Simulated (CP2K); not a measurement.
# CH3Cl (SMILES CCl) at PBE/def2-TZVPP

Aim: the energy change on altering one bond length of CH3Cl at PBE/def2-TZVPP, from 2 runs. 

The calculation is run with CP2K 2026.2.

2 further runs of the same task are left out: 1 that didn't finish, 1 set aside as unsound or not needed.

**What was measured.**

NIST CCCBDB quotes, for the gas: dipole moment 1.87 D.

The results are compared with them further down.

**1. Starting point**

CH3Cl: 5 atoms, total charge 0, spin state singlet. SMILES: `CCl`. The shape is that of a PBE0-D4/def2-TZVP optimisation.

Bond lengths: C1–Cl2 1.773 Å, C1–H3 1.087 Å, C1–H4 1.088 Å, C1–H5 1.088 Å. Angles: Cl2–C1–H3 108.7°, Cl2–C1–H4 108.7°, Cl2–C1–H5 108.6°, H3–C1–H4 110.3°, H3–C1–H5 110.3°, H4–C1–H5 110.3°.

**2. A single-point energy at PBE/def2-TZVPP**

File molecule.xyz:

```xyz
5

C     -0.120900     0.010000     0.051300
Cl     1.469400    -0.290800    -0.672500
H     -0.284800    -0.715400     0.844700
H     -0.880000    -0.097100    -0.720100
H     -0.133800     1.019700     0.455100
```

File molecule.inp:

```
&GLOBAL
   PROJECT molecule
   RUN_TYPE ENERGY
   PRINT_LEVEL MEDIUM
&END GLOBAL

&FORCE_EVAL
   METHOD QUICKSTEP
   &DFT
      BASIS_SET_FILE_NAME ./def2_tzvpp.basis
      POTENTIAL_FILE_NAME POTENTIAL
      CHARGE 0
      MULTIPLICITY 1
      &QS
         METHOD GAPW
         EPS_DEFAULT 1.0E-10
      &END QS
      # plane-wave cutoff in Ry
      &MGRID
         CUTOFF 280
         REL_CUTOFF 50
         NGRIDS 4
      &END MGRID
      &POISSON
         PERIODIC NONE
         POISSON_SOLVER MULTIPOLE
      &END POISSON
      &SCF
         SCF_GUESS ATOMIC
         EPS_SCF 1.0E-06
         MAX_SCF 30
         &OT ON
            MINIMIZER CG
            PRECONDITIONER FULL_ALL
         &END OT
         &OUTER_SCF
            EPS_SCF 1.0E-06
            MAX_SCF 8
         &END OUTER_SCF
      &END SCF
      &XC
         &XC_FUNCTIONAL
            &GGA_X_PBE
            &END GGA_X_PBE
            &GGA_C_PBE
            &END GGA_C_PBE
         &END XC_FUNCTIONAL
      &END XC
      # extra output
      &PRINT
         &MOMENTS
            PERIODIC F
            REFERENCE COM
            MAX_MOMENT 1
         &END MOMENTS
         &MO_CUBES
            NLUMO 5
            NHOMO -1
            WRITE_CUBE F
         &END MO_CUBES
         &LOWDIN ON
         &END LOWDIN
         &HIRSHFELD OFF
         &END HIRSHFELD
         &MO_MOLDEN ON
            NDIGITS 8
            NLUMO 5
         &END MO_MOLDEN
      &END PRINT
   &END DFT
   &SUBSYS
      # box in angstrom
      &CELL
         ABC [angstrom] 9.3 8.7 8.6
         PERIODIC NONE
      &END CELL
      &TOPOLOGY
         COORD_FILE_NAME molecule.xyz
         COORD_FILE_FORMAT XYZ
         &CENTER_COORDINATES
         &END CENTER_COORDINATES
      &END TOPOLOGY
      &KIND C
         BASIS_SET def2-TZVPP
         POTENTIAL ALL
         LEBEDEV_GRID 194
         RADIAL_GRID 100
      &END KIND
      &KIND Cl
         BASIS_SET def2-TZVPP
         POTENTIAL ALL
         LEBEDEV_GRID 194
         RADIAL_GRID 100
      &END KIND
      &KIND H
         BASIS_SET def2-TZVPP
         POTENTIAL ALL
         LEBEDEV_GRID 194
         RADIAL_GRID 100
      &END KIND
   &END SUBSYS
&END FORCE_EVAL
```

Started as:

```
$ OMP_NUM_THREADS=1 cp2k.psmp -i molecule.inp > molecule.out 2>&1
```

What it wrote:

```text
CP2K| version string:                                       CP2K version 2026.2
 CP2K| Input file name                                              molecule.inp

 GLOBAL| Basis set file name                                  ./def2_tzvpp.basis
 GLOBAL| Potential file name                                           POTENTIAL
 GLOBAL| Coordinate file name                                       molecule.xyz
 GLOBAL| Method name                                                        CP2K
 GLOBAL| Project name                                                   molecule
 GLOBAL| Run type                                                         ENERGY
 GLOBAL| FFT library                                                       FFTW3
 GLOBAL| Diagonalization library                                       ScaLAPACK
 GLOBAL| Global print level                                               MEDIUM
 GLOBAL| Total number of message passing processes                             1
 GLOBAL| Number of threads for this process                                    1
 GLOBAL| CPU model name                                                  UNKNOWN

 CELL| Volume [angstrom^3]:                                           695.826000
 CELL| Vector a [angstrom]:       9.300     0.000     0.000   |a| =     9.300000
 CELL| Vector b [angstrom]:       0.000     8.700     0.000   |b| =     8.700000
 CELL| Vector c [angstrom]:       0.000     0.000     8.600   |c| =     8.600000
 CELL| Angle (b,c), alpha [degree]:                                    90.000000
 CELL| Angle (a,c), beta  [degree]:                                    90.000000
 CELL| Angle (a,b), gamma [degree]:                                    90.000000
 CELL| Numerically orthorhombic:                                             YES
 CELL| Periodicity                                                          NONE

 GENERATE|  Preliminary Number of Bonds generated:                             0
 GENERATE|  Achieved consistency in connectivity generation.

 PW_GRID| Information for grid number                                          1
 PW_GRID| Cutoff [a.u.]                                                     36.8
 PW_GRID| spherical cutoff:                                                   NO
 PW_GRID|   Bounds   1              0      49                Points:          50
 PW_GRID|   Bounds   2              0      49                Points:          50
 PW_GRID|   Bounds   3              0      49                Points:          50
 PW_GRID| Volume element (a.u.^3)  0.3757E-01     Volume (a.u.^3)      4695.6667
 PW_GRID| Grid span                                                    HALFSPACE

 DFT| Spin restricted Kohn-Sham (RKS) calculation                            RKS
 DFT| Multiplicity                                                             1
 DFT| Number of spin states                                                    1
 DFT| Charge                                                                   0
 DFT| Self-interaction correction (SIC)                                       NO
 DFT| Cutoffs: density                                              1.000000E-10
 DFT|          gradient                                             1.000000E-10
 DFT|          tau                                                  1.000000E-10
 DFT|          cutoff_smoothing_range                               0.000000E+00
 DFT| XC density smoothing                                                  NONE
 DFT| XC derivatives                                                          PW

 FUNCTIONAL| GGA_X_PBE:
 FUNCTIONAL| {scale=1.000, spin-unpolarized}
 FUNCTIONAL| GGA_C_PBE:
 FUNCTIONAL| {scale=1.000, spin-unpolarized}

 QS| Method:                                                                GAPW
 QS| Density plane wave grid type                        NON-SPHERICAL FULLSPACE
 QS| Number of grid levels:                                                    4
 QS| Density cutoff [a.u.]:                                                140.0
 QS| Multi grid cutoff [a.u.]: 1) grid level                               140.0
 QS|                           2) grid level                                46.7
 QS|                           3) grid level                                15.6
 QS|                           4) grid level                                 5.2
 QS| Grid level progression factor:                                          3.0
 QS| Relative density cutoff [a.u.]:                                        25.0
 QS| Interaction thresholds: eps_pgf_orb:                                1.0E-05
 QS|                         eps_filter_matrix:                          0.0E+00
 QS|                         eps_core_charge:                            1.0E-12
 QS|                         eps_rho_gspace:                             1.0E-10
 QS|                         eps_rho_rspace:                             1.0E-10
 QS|                         eps_gvg_rspace:                             1.0E-05
 QS|                         eps_ppl:                                    1.0E-02
 QS|                         eps_ppnl:                                   1.0E-07
 QS| GAPW|      One center basis from orbital basis primitives
 QS| GAPW|                   eps_fit:                                    1.0E-04
 QS| GAPW|                   eps_iso:                                    1.0E-12
 QS| GAPW|                   eps_svd:                                    1.0E-08
 QS| GAPW|                   eps_cpc:                                    1.0E-10
 QS| GAPW|   atom-r-grid: quadrature:                                     GC_LOG
 QS| GAPW|      atom-s-grid:  max l :                                          6
[... 190 lines left out ...]
  Step     Update method      Time    Convergence         Total energy    Change
[... 3 lines left out ...]
  Decoupling Energy:                                               0.0021307996
[... 3 lines left out ...]
  Decoupling Energy:                                               0.0012002978
[... 3 lines left out ...]
  Decoupling Energy:                                               0.0002293702
[... 3 lines left out ...]
  Decoupling Energy:                                               0.0002129069
[... 3 lines left out ...]
  Decoupling Energy:                                               0.0001993658
[... 3 lines left out ...]
  Decoupling Energy:                                               0.0004238948
[... 3 lines left out ...]
  Decoupling Energy:                                               0.0004253092
[... 3 lines left out ...]
  Decoupling Energy:                                               0.0004254570
[... 3 lines left out ...]
  Decoupling Energy:                                               0.0000252827
[... 3 lines left out ...]
  Decoupling Energy:                                               0.0002037378
[... 3 lines left out ...]
  Decoupling Energy:                                               0.0002280092
[... 3 lines left out ...]
  Decoupling Energy:                                               0.0001549657
[... 3 lines left out ...]
  Decoupling Energy:                                               0.0002101418
[... 3 lines left out ...]
  Decoupling Energy:                                               0.0001198296
[... 3 lines left out ...]
  Decoupling Energy:                                               0.0000050174
[... 3 lines left out ...]
  Decoupling Energy:                                               0.0000248090
[... 3 lines left out ...]
  Decoupling Energy:                                               0.0000355127
[... 3 lines left out ...]
  Decoupling Energy:                                               0.0000457140
[... 3 lines left out ...]
  Decoupling Energy:                                               0.0000579063
[... 3 lines left out ...]
  Decoupling Energy:                                               0.0000789080
[... 3 lines left out ...]
  Decoupling Energy:                                               0.0000714580
[... 3 lines left out ...]
  Decoupling Energy:                                               0.0000679788
[... 3 lines left out ...]
  Decoupling Energy:                                               0.0000677708
[... 3 lines left out ...]
  Decoupling Energy:                                               0.0000632816
[... 3 lines left out ...]
  Decoupling Energy:                                               0.0000626370
[... 3 lines left out ...]
  Decoupling Energy:                                               0.0000628566
[... 3 lines left out ...]
  Decoupling Energy:                                               0.0000630939
[... 3 lines left out ...]
  Decoupling Energy:                                               0.0000627846
[... 3 lines left out ...]
  Decoupling Energy:                                               0.0000623603
[... 15 lines left out ...]
  Core Hamiltonian energy:                                   -271.39809288012520
[... 1 line left out ...]
  Exchange-correlation energy:                                 -7.97977688553383
[... 6 lines left out ...]
  outer SCF iter =    1 RMS gradient =   0.96E-04 energy =       -499.8909356235
[... 12 lines left out ...]
  Decoupling Energy:                                               0.0000619567
[... 3 lines left out ...]
  Decoupling Energy:                                               0.0000619155
[... 3 lines left out ...]
  Decoupling Energy:                                               0.0000618036
[... 3 lines left out ...]
  Decoupling Energy:                                               0.0000618668
[... 3 lines left out ...]
  Decoupling Energy:                                               0.0000618610
[... 2 lines left out ...]
  *** SCF run converged in     5 steps ***

  Electronic density on regular grids:        -16.3704004593        9.6295995407
  Core density on regular grids:               26.0000000000        0.0000000000
  Hard and soft densities (Lebedev):          -38.6832591095      -29.0536595192
  Total Rho_soft + Rho1_hard - Rho1_soft      -26.0000000496
  Total charge density (r-space):              -0.0000000496
  Total Rho_soft + Rho0_soft (g-space):        -0.0000001050

  Overlap energy of the core charge distribution:               0.00000282259258
  Self energy of the core charge distribution:               -232.18659489236862
  Core Hamiltonian energy:                                   -271.39801573921272
  Hartree energy:                                              62.71835729791472
  Exchange-correlation energy:                                 -7.97976904292512

  GAPW| Exc from hard and soft atomic rho1:                   -26.55904244562418
  GAPW| local Eh = 1 center integrals:                        -24.48587930002070

  Total energy:                                              -499.89094129964400

  outer SCF iter =    2 RMS gradient =   0.83E-06 energy =       -499.8909412996
  outer SCF loop converged in   2 iterations or   68 steps

  Using OT eigensolver for additional unoccupied orbitals spin            1
  Lowest Eigenvalues of the unoccupied subspace spin            1
 -----------------------------------------------------
 WARNING : did not converge in ot_eigensolver
 number of iterations          299  exceeded maximum
 current gradient / target gradient   7.4361869532051095E-004  /    1.0000000000000001E-005
      -0.00796630      0.03725952      0.08021328      0.08033010
       0.14521089

 MO_MOLDEN| Writing      5 unoccupied orbitals to molden file

 !-----------------------------------------------------------------------------!
                     Mulliken Population Analysis

 #  Atom  Element  Kind  Atomic population                           Net charge
       1     C        1          6.239952                             -0.239952
       2     Cl       2         17.158435                             -0.158435
       3     H        3          0.867243                              0.132757
       4     H        3          0.867366                              0.132634
       5     H        3          0.867004                              0.132996
 # Total charge                             26.000000                 -0.000000

 !-----------------------------------------------------------------------------!

 LOWDIN POPULATION ANALYSIS

 #  Atom  Element  Kind  Atomic population                           Net charge
       1     C        1          6.249647                             -0.249647
       2     Cl       2         16.725869                              0.274131
       3     H        3          1.008196                             -0.008196
       4     H        3          1.008235                             -0.008235
       5     H        3          1.008054                             -0.008054
 # Total charge                             26.000000                 -0.000000

 ELECTRIC/MAGNETIC MOMENTS
  Reference Point [Bohr]             10.07686089      7.55921054      7.16062370
  Charges
    Electronic=    -26.00000000    Core=    26.00000000    Total=    -0.00000000
  Dipoles are based on the traditional operator.
  Dipole moment [Debye]
    X= -0.1649297E+01 Y=  0.3153006E+00 Z=  0.7555212E+00  Total=      1.8413058

  Eigenvalues of the occupied subspace spin            1
 ---------------------------------------------
    -100.64751717     -9.93423921     -9.16159621     -6.98547113
      -6.97438328     -6.97438265     -0.77869879     -0.61120947
      -0.40257402     -0.40254503     -0.37685456     -0.25629026
      -0.25625698
 Fermi Energy [eV] :   -6.973107

  Using OT eigensolver for additional unoccupied orbitals spin            1
  Lowest Eigenvalues of the unoccupied subspace spin            1
 -----------------------------------------------------
 WARNING : did not converge in ot_eigensolver
 number of iterations          299  exceeded maximum
 current gradient / target gradient   7.4361869528319162E-004  /    1.0000000000000001E-005
      -0.00796630      0.03725952      0.08021328      0.08033010
       0.14521089

 HOMO - LUMO gap [eV] :    6.756333

 ENERGY| Total FORCE_EVAL ( QS ) energy [hartree]           -499.890941299643998

 MEMORY| Estimated peak process memory [MiB]                                 455

 -------------------------------------------------------------------------------
 ----                             MULTIGRID INFO                            ----
 -------------------------------------------------------------------------------
 count for grid        1:          10820          cutoff [a.u.]          140.00
 count for grid        2:           1931          cutoff [a.u.]           46.67
 count for grid        3:            607          cutoff [a.u.]           15.56
 count for grid        4:             72          cutoff [a.u.]            5.19
 total gridlevel count  :          13430

 -------------------------------------------------------------------------------
 -                                                                             -
 -                                T I M I N G                                  -
 -                                                                             -
 -------------------------------------------------------------------------------
 SUBROUTINE                       CALLS  ASD         SELF TIME        TOTAL TIME
                                MAXIMUM       AVERAGE  MAXIMUM  AVERAGE  MAXIMUM
 CP2K                                 1  1.0    0.013    0.013   47.769   47.769
 qs_energies                          1  2.0    0.000    0.000   47.481   47.481
 scf_env_do_scf                       1  3.0    0.000    0.000   44.598   44.598
 scf_env_do_scf_inner_loop           68  4.0    0.006    0.006   42.995   42.995
 qs_ks_update_qs_env                 70  5.0    0.000    0.000   38.640   38.640
 rebuild_ks_matrix                   68  6.0    0.000    0.000   38.636   38.636
 qs_ks_build_kohn_sham_matrix        68  7.0    0.009    0.009   38.636   38.636
 qs_vxc_create                       68  8.0    0.001    0.001   19.018   19.018
 xc_rho_set_and_dset_create          68 10.0    0.142    0.142   14.875   14.875
 fft_wrap_pw1pw2                    932 10.1    0.015    0.015   14.670   14.670
 fft_wrap_pw1pw2_140                620 11.6    0.081    0.081   14.184   14.184
 xc_functional_eval                1496 10.1    0.007    0.007   13.319   13.319
 libxc_lda_eval                    1496 11.1   13.301   13.301   13.312   13.312
 xc_vxc_pw_create                    35  9.0    0.129    0.129   12.361   12.361
 calculate_vxc_atom                  68  8.0    2.258    2.258   11.026   11.026
 -------------------------------------------------------------------------------

 -------------------------------------------------------------------------------
```

Wall time 48 s (1 thread of Arm Neoverse V1, shared host); peak memory 0.44 GiB.

(Part 1 of 2 ends here.)
